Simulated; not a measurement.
# BSi+ (singlet): correlated methods under varied settings, part 2 of 2

Gaussian basis; the settings change from run to run. The steps go on from the part before.

### 6 CCSD(T) on UHF/cc-pVTZ-DK

in.yaml

```yaml
crystal:
  periodic: [false, false, false]
  atoms:
    - {symbol: Si, position_ang: [0.000000, 0.000000, 0.000000]}
    - {symbol: B, position_ang: [0.000000, 0.000000, 1.919159]}
basis:
  gaussian: {orbitals: cc-pVTZ-DK}
total_charge: 1
magnetization: {spin_polarized: true, initial_magnetization: 0}
correlation: {method: ccsd_t, electrons: outside_noble_gas, diis_vectors: 2}
output: {forces: true}
```

The run is started by

```bash
> dft run in.yaml --threads 1 --pin off --events-out ev --progress --plain --max-ram 2393MiB
```

What it wrote:

```text
Functional definition: HF
  name "HF"
  cite "Fock, Z. Phys. 61, 126 (1930) doi:10.1007/BF01340294"
  parent pbe
  exchange = exact_x
  correlation = 0
387 factors; integrals over basis functions are off by at most 1.2e-3 eV
mean field evaluation 1: about -8536.0032 eV, gradient 5.0e0 eV
mean field evaluation 2: about -8536.0055 eV, gradient 5.0e0 eV
mean field evaluation 4: about -8536.2515 eV, gradient 9.9e-1 eV
mean field evaluation 8: about -8536.3095 eV, gradient 6.4e-2 eV
mean field evaluation 16: about -8536.4810 eV, gradient 1.1e0 eV
mean field evaluation 32: about -8538.1840 eV, gradient 8.0e-2 eV
mean field evaluation 64: about -8536.6139 eV, gradient 3.4e0 eV
mean field evaluation 96: about -8537.7108 eV, gradient 2.4e-3 eV
mean field evaluation 128: about -8536.3096 eV, gradient 6.3e-2 eV
mean field evaluation 160: about -8536.3119 eV, gradient 9.0e-1 eV
mean field evaluation 192: about -8533.7075 eV, gradient 1.4e1 eV
mean field evaluation 224: about -8538.2109 eV, gradient 7.4e-2 eV
mean field evaluation 256: about -8538.1841 eV, gradient 5.8e-5 eV
mean field evaluation 288: about -8538.1840 eV, gradient 7.6e-2 eV
mean field evaluation 320: about -8537.8888 eV, gradient 3.7e0 eV
mean field evaluation 352: about -8536.2899 eV, gradient 2.7e-1 eV
mean field evaluation 384: about -8538.2090 eV, gradient 2.0e-1 eV
mean field evaluation 416: about -8537.8701 eV, gradient 6.5e-1 eV
mean field evaluation 448: about -8538.1677 eV, gradient 2.3e-1 eV
mean field evaluation 480: about -8536.5157 eV, gradient 1.0e0 eV
mean field evaluation 512: about -8536.3646 eV, gradient 1.5e0 eV
mean field evaluation 544: about -8536.4177 eV, gradient 9.7e-2 eV
mean field evaluation 576: about -8536.2698 eV, gradient 2.3e-3 eV
mean field evaluation 608: about -8535.8913 eV, gradient 2.8e-2 eV
mean field evaluation 640: about -8538.1920 eV, gradient 1.4e-1 eV
mean field evaluation 672: about -8537.3382 eV, gradient 7.2e-3 eV
mean field evaluation 704: about -8535.5225 eV, gradient 4.5e0 eV
mean field evaluation 736: about -8533.2761 eV, gradient 1.1e1 eV
mean field evaluation 768: about -8533.1611 eV, gradient 2.2e-2 eV
mean field evaluation 800: about -8533.6412 eV, gradient 9.7e-1 eV
mean field evaluation 832: about -8533.6524 eV, gradient 4.6e-3 eV
mean field evaluation 864: about -8533.5045 eV, gradient 4.8e-2 eV
mean field evaluation 896: about -8538.1840 eV, gradient 3.8e-2 eV
mean field evaluation 928: about -8536.3129 eV, gradient 5.1e-1 eV
mean field evaluation 960: about -8535.8913 eV, gradient 3.3e-4 eV
mean field evaluation 992: about -8538.1722 eV, gradient 4.9e-1 eV
mean field evaluation 1024: about -8538.0321 eV, gradient 6.2e-2 eV
mean field evaluation 1056: about -8537.6347 eV, gradient 1.5e0 eV
mean field evaluation 1088: about -8536.1004 eV, gradient 8.3e0 eV
mean field evaluation 1120: about -8538.1834 eV, gradient 6.9e-2 eV
mean field evaluation 1152: about -8537.0699 eV, gradient 7.6e-1 eV
mean field evaluation 1184: about -8533.6805 eV, gradient 4.4e0 eV
mean field evaluation 1216: about -8531.9091 eV, gradient 9.4e0 eV
mean field evaluation 1248: about -8534.9555 eV, gradient 7.5e0 eV
mean field evaluation 1280: about -8536.4572 eV, gradient 7.0e-2 eV
mean field evaluation 1312: about -8535.7304 eV, gradient 4.6e0 eV
mean field evaluation 1344: about -8535.4869 eV, gradient 6.5e0 eV
mean field evaluation 1376: about -8536.2716 eV, gradient 1.6e0 eV
mean field evaluation 1408: about -8538.1841 eV, gradient 5.8e-4 eV
mean field evaluation 1440: about -8537.2606 eV, gradient 3.5e0 eV
mean field evaluation 1472: about -8537.7108 eV, gradient 9.6e-3 eV
mean field evaluation 1504: about -8537.0951 eV, gradient 3.5e-4 eV
mean field evaluation 1536: about -8536.4202 eV, gradient 1.3e-1 eV
mean field evaluation 1568: about -8537.3382 eV, gradient 4.6e-4 eV
mean field -8538.21096504 eV, -313.7734655579 hartree, gradient 2.5e-6 eV, S^2 1.241002; 32 other end points of the search recorded, 0 dependent functions left out
determinant -8538.21096504 eV, -313.7734655579 hartree, with singles and doubles -8541.89682811 eV, -313.9089185274 hartree
determinant -8538.18410502 eV, -313.7724784704 hartree, with singles and doubles -8541.93292309 eV, -313.9102449934 hartree
determinant -8538.02900108 eV, -313.7667785057 hartree, with singles and doubles -8541.79603002 eV, -313.9052142658 hartree
determinant -8537.71084521 eV, -313.7550864933 hartree, with singles and doubles -8541.61120349 eV, -313.8984220163 hartree
determinant -8537.33818445 eV, -313.7413914630 hartree, with singles and doubles -8541.86305770 eV, -313.9076774878 hartree
determinant -8537.09511848 eV, -313.7324589532 hartree, with singles and doubles -8541.13427360 eV, -313.8808951661 hartree
determinant -8537.09364633 eV, -313.7324048527 hartree, with singles and doubles -8541.15470156 eV, -313.8816458797 hartree
determinant -8536.30964263 eV, -313.7035932483 hartree, with singles and doubles -8541.43600783 eV, -313.8919836944 hartree
determinant -8536.26980532 eV, -313.7021292540 hartree, with singles and doubles -8540.22750633 eV, -313.8475720837 hartree
determinant -8536.09665245 eV, -313.6957660033 hartree, with singles and doubles -8540.65847975 eV, -313.8634100646 hartree
determinant -8535.89133971 eV, -313.6882208995 hartree, with singles and doubles -8539.66623187 eV, -313.8269456276 hartree
determinant -8538.21096504 eV, -313.7734655579 hartree, with singles and doubles -8541.85718670 eV, -313.9074617324 hartree
determinant -8538.18410502 eV, -313.7724784704 hartree, with singles and doubles -8541.86918360 eV, -313.9079026104 hartree
determinant -8538.02900108 eV, -313.7667785057 hartree, with singles and doubles -8541.73748350 eV, -313.9030627209 hartree
determinant -8537.71084521 eV, -313.7550864933 hartree, with singles and doubles -8541.64903997 eV, -313.8998124812 hartree
determinant -8537.33818445 eV, -313.7413914630 hartree, with singles and doubles -8541.76634319 eV, -313.9041232951 hartree
determinant -8536.30964263 eV, -313.7035932483 hartree, with singles and doubles -8541.32744707 eV, -313.8879941603 hartree
mean field evaluation 1600: about -8537.3382 eV, gradient 2.9e-6 eV
6 core orbitals not correlated: weight in the atoms' cores, before any rotation towards them, 1.000 or more for the frozen orbitals, at most 0.000 for the correlated occupied ones
reference -8537.33818453 eV, -313.7413914658 hartree; 3, 3 occupied and 55, 55 virtual orbitals, 387 factors
second order -3.55478133 eV of doubles, -0.00000000 eV of singles
cycle   1  -4.42815795 eV  change    7.9e-7 eV  update   1.6e-4
cycle   2  -4.42815974 eV  change   -1.8e-6 eV  update   4.9e-5
cycle   3  -4.42815948 eV  change    2.5e-7 eV  update   3.3e-5
cycle   4  -4.42816128 eV  change   -1.8e-6 eV  update   1.6e-5
cycle   5  -4.42815991 eV  change    1.4e-6 eV  update   1.1e-5
cycle   6  -4.42816129 eV  change   -1.4e-6 eV  update   8.1e-6
cycle   7  -4.42816007 eV  change    1.2e-6 eV  update   7.6e-6
cycle   8  -4.42816075 eV  change   -6.7e-7 eV  update   7.3e-6
cycle   9  -4.42816029 eV  change    4.6e-7 eV  update   7.1e-6
cycle  10  -4.42816086 eV  change   -5.7e-7 eV  update   6.9e-6
cycle  11  -4.42816022 eV  change    6.5e-7 eV  update   6.5e-6
cycle  12  -4.42816098 eV  change   -7.6e-7 eV  update   6.1e-6
cycle  13  -4.42815989 eV  change    1.1e-6 eV  update   5.6e-6
cycle  14  -4.42816081 eV  change   -9.2e-7 eV  update   5.1e-6
cycle  15  -4.42816012 eV  change    6.9e-7 eV  update   4.7e-6
cycle  16  -4.42816074 eV  change   -6.1e-7 eV  update   4.2e-6
cycle  17  -4.42816037 eV  change    3.7e-7 eV  update   3.9e-6
cycle  18  -4.42816053 eV  change   -1.6e-7 eV  update   3.6e-6
cycle  19  -4.42816031 eV  change    2.2e-7 eV  update   3.4e-6
cycle  20  -4.42816082 eV  change   -5.1e-7 eV  update   3.1e-6
cycle  21  -4.42816042 eV  change    4.0e-7 eV  update   2.9e-6
cycle  22  -4.42816081 eV  change   -3.9e-7 eV  update   2.7e-6
cycle  23  -4.42816026 eV  change    5.5e-7 eV  update   2.5e-6
cycle  24  -4.42816082 eV  change   -5.6e-7 eV  update   2.4e-6
cycle  25  -4.42816045 eV  change    3.6e-7 eV  update   2.2e-6
cycle  26  -4.42816066 eV  change   -2.0e-7 eV  update   2.1e-6
cycle  27  -4.42816020 eV  change    4.5e-7 eV  update   2.0e-6
cycle  28  -4.42816052 eV  change   -3.2e-7 eV  update   1.9e-6
cycle  29  -4.42816046 eV  change    6.0e-8 eV  update   1.8e-6
cycle  30  -4.42816072 eV  change   -2.6e-7 eV  update   1.7e-6
cycle  31  -4.42816051 eV  change    2.1e-7 eV  update   1.7e-6
cycle  32  -4.42816072 eV  change   -2.2e-7 eV  update   1.7e-6
cycle  33  -4.42816054 eV  change    1.9e-7 eV  update   1.6e-6
cycle  34  -4.42816063 eV  change   -9.1e-8 eV  update   1.6e-6
cycle  35  -4.42816033 eV  change    3.0e-7 eV  update   1.6e-6
cycle  36  -4.42816056 eV  change   -2.3e-7 eV  update   1.5e-6
cycle  37  -4.42816043 eV  change    1.2e-7 eV  update   1.5e-6
cycle  38  -4.42816049 eV  change   -5.7e-8 eV  update   1.4e-6
cycle  39  -4.42816038 eV  change    1.2e-7 eV  update   1.4e-6
cycle   1  -4.42816029 eV  update   1.4e-6
cycle   2  -4.42816045 eV  change   -1.5e-7 eV  update   1.3e-6
cycle   3  -4.42816029 eV  change    1.6e-7 eV  update   1.3e-6
cycle   4  -4.42816055 eV  change   -2.6e-7 eV  update   1.2e-6
cycle   5  -4.42816049 eV  change    5.7e-8 eV  update   9.7e-7
cycle   6  -4.42816070 eV  change   -2.0e-7 eV  update   8.6e-7
cycle   7  -4.42816056 eV  change    1.4e-7 eV  update   8.0e-7
cycle   8  -4.42816063 eV  change   -6.5e-8 eV  update   7.6e-7
cycle   9  -4.42816052 eV  change    1.0e-7 eV  update   7.3e-7
perturbative correction -0.35878541 eV, -0.0131851207 hartree
WARN: the results are in doubt because among natural orbitals full CI differs from the method by +0.489 eV
the calculation of the forces begins
Total energy: -8542.12513046 eV, -313.9173084842 hartree
Relativity: scalar
Atom 0 at     0.000000     0.000000     0.000000 Å, force     0.000000     0.000000    -0.404566 eV/Å
Atom 1 at     0.000000     0.000000     1.919159 Å, force    -0.000000    -0.000000     0.404566 eV/Å
Dipole moment:     0.000009     0.000035     0.156376 e Å
In doubt: among natural orbitals full CI differs from the method by +0.489 eV
```

Wall time 31 s (1 thread of Arm Neoverse V1, shared host); peak memory 0.3 GiB.

From the report: ⟨S²⟩ of the determinant 1.018 (pure singlet: 0.00); correlation -4.7869 eV; T1 0.048; largest double amplitude 0.16. The determinant is far from a pure spin state, so its energy mixes those of several spin states (harmless only where they are near-degenerate, as at dissociation). Mind the lines of doubt at the end of the log.

### 7 The runs in one table

 † marks a result that the program doubts.

```
                      level         correlated  functions  energy (eV)    time
CCSD(T) on RHF/x2c-TZVPPall                all         73   -8546.3552    11 s
                CISD/STO-3G                all         14   -8424.2819  0.36 s
   BCCD on UHF/cc-pVTZ-DK †  outside noble gas         64   -8541.8715    23 s
  NEVPT4(SD)(6,7)/cc-pVDZ †            valence         32   -8524.3951     6 s
CCSD(T) on UHF/cc-pVTZ-DK †  outside noble gas         64   -8542.1251    31 s
```

### 8 Summary of results

The summary covers parts 1 to 2.

| quantity | value |
| --- | --- |
| runs | 5 |
| quickest | CISD/STO-3G, 0.36 s |
| slowest | CCSD(T) on UHF/cc-pVTZ-DK †, 31 s |

What this shows: Total energies in different bases, with other cores or another treatment of relativity can't be set against each other. CCSD(T) on UHF/cc-pVTZ-DK † took 85 times as long as CISD/STO-3G; the jobs differ in more than the method.
